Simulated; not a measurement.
# N2 (singlet): inputs that go wrong at distance N1–N2 = 2.428 Å

3 inputs are run for N2 (singlet) as typed; the log has to tell whether the result can be used and what must change.

The runs use an electronic-structure code, Gaussian basis; the settings change from run to run.

23 further runs of the same task are left out: 15 that didn't finish, 8 set aside as unsound or not needed.

## Step 1: What is computed

The geometry derives from a PBE0/def2-TZVP stationary point (not a proven minimum). One bond is set to the value named and the two fragments are kept rigid.

2 atoms, charge 0, spin multiplicity 1.

Atoms are counted from 1 here; the program's logs count them from 0.

No contacts short enough for the rule that draws bonds.

## Step 2: Attempt 1

The input, in.yaml:

```yaml
crystal:
  periodic: [false, false, false]
  atoms:
    - {symbol: N, position_ang: [0.000000, 0.000000, 0.000000]}
    - {symbol: N, position_ang: [0.000000, 0.000000, 2.428000]}
basis:
  gaussian: {orbitals: def2-TZVP}
correlation: {active_space: {ras: {orbitals: [5, 0, 55], electrons: 7, max_holes: 2, max_particles: 2}, fixed_orbitals: true}}
output: {forces: true}
```

The run is started by

```bash
$ dft run in.yaml --threads 1 --pin off --events-out ev --progress --plain --max-ram 2393MiB
```

Output:

```text
Functional definition: HF
  name "HF"
  cite "Fock, Z. Phys. 61, 126 (1930) doi:10.1007/BF01340294"
  parent pbe
  exchange = exact_x
  correlation = 0
386 factors; integrals over basis functions are off by at most 1.8e-3 eV
mean field evaluation 1: about -2943.5542 eV, gradient 5.5e0 eV
mean field evaluation 2: about -2943.5540 eV, gradient 5.5e0 eV
mean field evaluation 4: about -2943.6833 eV, gradient 7.9e-1 eV
mean field evaluation 8: about -2943.6867 eV, gradient 1.2e-2 eV
mean field evaluation 16: about -2943.6867 eV, gradient 2.7e-5 eV
mean field evaluation 32: about -2943.6866 eV, gradient 1.2e-1 eV
mean field evaluation 64: about -2945.6017 eV, gradient 3.2e-3 eV
mean field evaluation 96: about -2949.9036 eV, gradient 9.4e0 eV
mean field evaluation 128: about -2945.6972 eV, gradient 1.2e0 eV
mean field evaluation 160: about -2950.0021 eV, gradient 2.7e0 eV
mean field evaluation 192: about -2946.9599 eV, gradient 4.3e-1 eV
mean field evaluation 224: about -2943.6867 eV, gradient 9.7e-6 eV
mean field -2950.02237745 eV, -108.4113227742 hartree, gradient 9.6e-6 eV, S^2 0.000000; 16 other end points of the search recorded, 0 dependent functions left out
reference -2950.02237745 eV, -108.4113227742 hartree; 7, 7 occupied and 55, 55 virtual orbitals, 386 factors
Error: 7 electrons in 60 orbitals form no window around the highest filled level of the reference
```

Wall time 0.99 s (1 thread of Arm Neoverse V1, shared host).

Diagnosis: The run stopped with an error. The electron count of the restricted space is wrong. Fix: count the correlated electrons again.

## Step 3: Attempt 2

The input, in.yaml:

```yaml
crystal:
  periodic: [false, false, false]
  atoms:
    - {symbol: N, position_ang: [0.000000, 0.000000, 0.000000]}
    - {symbol: N, position_ang: [0.000000, 0.000000, 1.284898]}
basis:
  gaussian: {orbitals: 6-31G}
magnetization: {spin_polarized: true, initial_magnetization: 0}
hamiltonian: {xc: {name: B3LYP}}
correlation: {method: ccsdt, electrons: valence, diis_vectors: 4}
accuracy: high
scf: {lower_state_search: off}
```

Same command.

Output, shortened:

```text
Functional definition: B3LYP
  name "B3LYP"
  cite "Stephens, Devlin, Chabalowski & Frisch, J. Phys. Chem. 98, 11623 (1994) doi:10.1021/j100096a001"
  cite "Becke, Phys. Rev. A 38, 3098 (1988) doi:10.1103/PhysRevA.38.3098"
  cite "Lee, Yang & Parr, Phys. Rev. B 37, 785 (1988) doi:10.1103/PhysRevB.37.785"
  cite "Vosko, Wilk & Nusair, Can. J. Phys. 58, 1200 (1980) doi:10.1139/p80-159"
[...]
413 factors; integrals over basis functions are off by at most 2.3e-9 eV
[...]
mean field -2977.51677019 eV, -109.4217230711 hartree, gradient 2.9e-9 eV, S^2 0.000000; 0 other end points of the search recorded, 0 dependent functions left out
2 core orbitals not correlated: weight in the atoms' cores, before any rotation towards them, 1.000 or more for the frozen orbitals, at most 0.000 for the correlated occupied ones
reference -2959.88632580 eV, -108.7738161902 hartree; 5, 5 occupied and 11, 11 virtual orbitals, 413 factors
second order -8.83527048 eV of doubles, -0.25411345 eV of singles
cycle   1  -6.54246625 eV  change     2.5e0 eV  update   1.8e-1
[...]
cycle  24  -7.93634647 eV  change  -4.3e-10 eV  update  3.8e-10
Total energy: -2967.82267227 eV, -109.0654715436 hartree
Checks for a lower state left out: stability, starts, cluster_reference, orbital_swaps, neighbouring_geometries, increment
```

It took 2 s on 1 thread of Arm Neoverse V1, shared host.

**Diagnosis.** The run converged, which proves nothing about the input. The coordinates are scaled by the bohr-ångström factor. The shortest distance is 1.28 Å, against 2.43 Å in the geometry of step 1. Its energy belongs to another geometry. Fix: restore the coordinates in ångström.

## Step 4: Attempt 3

The input, in.yaml:

```yaml
crystal:
  periodic: [false, false, false]
  atoms:
    - {symbol: N, position_ang: [0.000000, 0.000000, 0.000000]}
    - {symbol: N, position_ang: [0.000000, 0.000000, 2.428000]}
basis:
  gaussian: {orbitals: 6-31G, point_charges: [{charge: 1.00, position_ang: [3.615, 0.106, -0.665]}]}
hamiltonian: {xc: pbe}
correlation: {method: sc_nevpt2, electrons: outside_noble_gas, active_space: {window: {electrons: 2, orbitals: 2}}}
```

The command is unchanged.

Output:

```text
Error: invalid value for `correlation.active_space`: it starts from restricted Hartree–Fock orbitals; set hamiltonian.xc: hf without magnetization.spin_polarized
```

Wall time 0.03 s (1 thread of Arm Neoverse V1, shared host).

**Diagnosis.** The run was refused. An active space is asked on a functional's orbitals. To mend it, start from Hartree-Fock.

## Step 5: Summary

| attempt | level | ended | cause | time |
| --- | --- | --- | --- | --- |
| 1 | CISD/def2-TZVP | stopped by an error | the electron count of the restricted space is wrong | 0.99 s |
| 2 | CCSDT/6-31G | converged | the coordinates are scaled by the bohr-ångström factor | 2 s |
| 3 | NEVPT2(2,2)/6-31G | refused | an active space is asked on a functional's orbitals | 0.03 s |

1 stopped by an error, 1 converged, 1 refused. The input that converges on a wrong geometry or spin is the dangerous one: no error points at it, so geometry and ⟨S²⟩ have to be checked.
